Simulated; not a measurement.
**BH₂ (doublet): trial inputs and their diagnosis at distance B1–H2 = 2.152 Å**

3 inputs are run for BH₂ (doublet) as typed; the log has to tell whether the result can be used and what must change.

Method: the settings change from run to run; program: unnamed code, Gaussian basis.

15 further runs of the same task are left out: 11 that didn't finish, 4 set aside as unsound or not needed.

**1. The geometry**

The geometry derives from a PBE0/def2-TZVP stationary point (not a proven minimum). One bond is set to the value named and the two fragments are kept rigid.

3 atoms, charge 0, spin multiplicity 2.

Atoms are counted from 1 here; the program's logs count them from 0.

Bond lengths: B1–H3 1.191 Å.

**2. Input 1**

in.yaml reads:

```yaml
crystal:
  periodic: [false, false, false]
  atoms:
    - {symbol: B, position_ang: [0.000000, -0.112268, 0.068255]}
    - {symbol: H, position_ang: [0.000000, 0.807367, -1.877350]}
    - {symbol: H, position_ang: [0.000000, 0.396805, 1.145263]}
basis:
  gaussian: {orbitals: pcseg-2}
magnetization: {spin_polarized: false, initial_magnetization: 1}
correlation: {active_space: {window: {electrons: 3, orbitals: 3}, places: [1, 2]}}
```

The run is started by

```console
> dft run in.yaml --threads 1 --pin off --events-out ev --progress --plain --max-ram 2393MiB
```

Standard output:

```text
Error: invalid value for `correlation.active_space`: name one of window, places and ras
```

It took 0.03 s on 1 thread of Arm Neoverse V2, shared host.

**Diagnosis.** The run was refused. The active space is defined twice. Cure: keep one definition.

**3. Input 2**

in.yaml reads:

```yaml
crystal:
  periodic: [false, false, false]
  atoms:
    - {symbol: B, position_ang: [0.000000, -0.112268, 0.068255]}
    - {symbol: H, position_ang: [0.000000, 0.807367, -1.877350]}
    - {symbol: H, position_ang: [0.000000, 0.396805, 1.145263]}
basis:
  gaussian: {orbitals: aug-cc-pVDZ}
magnetization: {spin_polarized: false, initial_magnetization: 1}
correlation: {method: fic_mrcisd_q, electrons: outside_noble_gas, active_space: {window: {electrons: 3, orbitals: 3}, states: [{multiplicity: 2, weights: [1, 1, 1, 1, 1, 1, 1, 1, 1, 1, 1, 1, 1, 1, 1, 1, 1, 1, 1, 1, 1, 1, 1, 1, 1, 1, 1, 1, 1, 1]}]}}
scf: {lower_state_search: off}
```

Same command.

Standard output:

```text
Functional definition: HF
  name "HF"
  cite "Fock, Z. Phys. 61, 126 (1930) doi:10.1007/BF01340294"
  parent pbe
  exchange = exact_x
  correlation = 0
these checks for a lower state are left out or cut short: stability, starts, cluster_reference, orbital_swaps, neighbouring_geometries, increment
669 factors; integrals over basis functions are off by at most 2.3e-7 eV
mean field evaluation 1: about -696.3014 eV, gradient 8.6e0 eV
mean field evaluation 2: about -696.3009 eV, gradient 8.6e0 eV
mean field evaluation 4: about -697.1665 eV, gradient 1.6e0 eV
mean field evaluation 8: about -697.3158 eV, gradient 3.0e-1 eV
mean field -697.32234573 eV, -25.6261235437 hartree, gradient 4.9e-6 eV, S^2 0.750000; 0 other end points of the search recorded, 0 dependent functions left out
reference -697.32234573 eV, -25.6261235437 hartree; 4, 3 occupied and 37, 38 virtual orbitals, 669 factors
Error: 30 states are sought, and the space of determinants holds 8 states of this symmetry and spin
```

Run time: 0.18 s. Hardware: 1 thread of Arm Neoverse V2, shared host.

Diagnosis: The run stopped with an error. The list of states asked for (weights, spin or count) can't be met. Fix: mend what the message names.

**4. Input 3**

in.yaml reads:

```yaml
crystal:
  periodic: [false, false, false]
  atoms:
    - {symbol: B, position_ang: [0.000000, -0.112268, 0.068255]}
    - {symbol: H, position_ang: [0.000000, 0.807367, -1.877350]}
    - {symbol: H, position_ang: [0.000000, 0.396805, 1.145263]}
basis:
  gaussian: {orbitals: cc-pVDZ}
magnetization: {spin_polarized: false, initial_magnetization: 1}
correlation: {method: ccsd(t), electrons: outside_noble_gas}
```

The command is unchanged.

Standard output:

```text
Error: YAML parse error: error: line 10 column 23: unknown variant `ccsd(t)`, expected one of mp2, rpa, ccsd, ccsd_t, bccd, bccd_t, ccsdt, ccsdt_q, ccsdt_q_b, ccsdtq, fci, sc_nevpt2, fic_nevpt4_sd, fic_mrcisd_q, fic_mrcisd_q_relaxed
  --> <input>:10:23
   |
 8 |   gaussian: {orbitals: cc-pVDZ}
 9 | magnetization: {spin_polarized: false, initial_magnetization: 1}
10 | correlation: {method: ccsd(t), electrons: outside_noble_gas}
   |                       ^ unknown variant `ccsd(t)`, expected one of mp2, rpa, ccsd, ccsd_t, bccd, bccd_t, ccsdt, ccsdt_q, ccsdt_q_b, ccsdtq, fci, sc_nevpt2, fic_nevpt4_sd, fic_mrcisd_q, fic_mrcisd_q_relaxed
```

Run time: 0.03 s. Hardware: 1 thread of Arm Neoverse V2, shared host.

Diagnosis: The run was refused. The method's name isn't one that the program knows. Cure: name one from the list in the message.

**5. How the runs ended**

```
input                      level                ended                                                               cause    time
    1        CASSCF(3,3)/pcseg-2              refused                                   the active space is defined twice  0.03 s
    2  MRCISD+Q(3,3)/aug-cc-pVDZ  stopped by an error  the list of states asked for (weights, spin or count) can't be met  0.18 s
    3          'ccsd(t)'/cc-pVDZ              refused                  the method's name isn't one that the program knows  0.03 s
```

2 refused, 1 stopped by an error.
